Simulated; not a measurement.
According to the unnamed program at the PBE level (PAW), Sr in the fcc (Cu type) structure (Fm-3m) relaxes to a = 6.027 Å. Sr has 12 nearest neighbours from 4.26 Å (cuboctahedral).

Electronic character: metallic (no gap). Gap from PBE with spin–orbit coupling: none (metallic).

An equation-of-state fit gives a bulk modulus of 11.6 GPa.

Measured, for comparison: a (Å) 6.045 [static lattice; 0 K; as given in Gábor I. Csonka, John P. Perdew, Adrienn Ruzsinszky et al., Physical Review B (2009), arXiv:0903.4037] against 6.027; B₀ (GPa) 12.5 [static lattice; 0 K; as given in H. Levämäki, M. P. J. Punkkinen, K. Kokko et al., Physical Review B (2014), arXiv:1402.3671] against 11.6. The calculation is for a static lattice.

The cell was relaxed with PBE under the symmetry of its start. Scalar-relativistic: spin–orbit coupling is off unless named, which matters more the heavier the elements.

Potentials: the earlier of the program's two PAW sets.
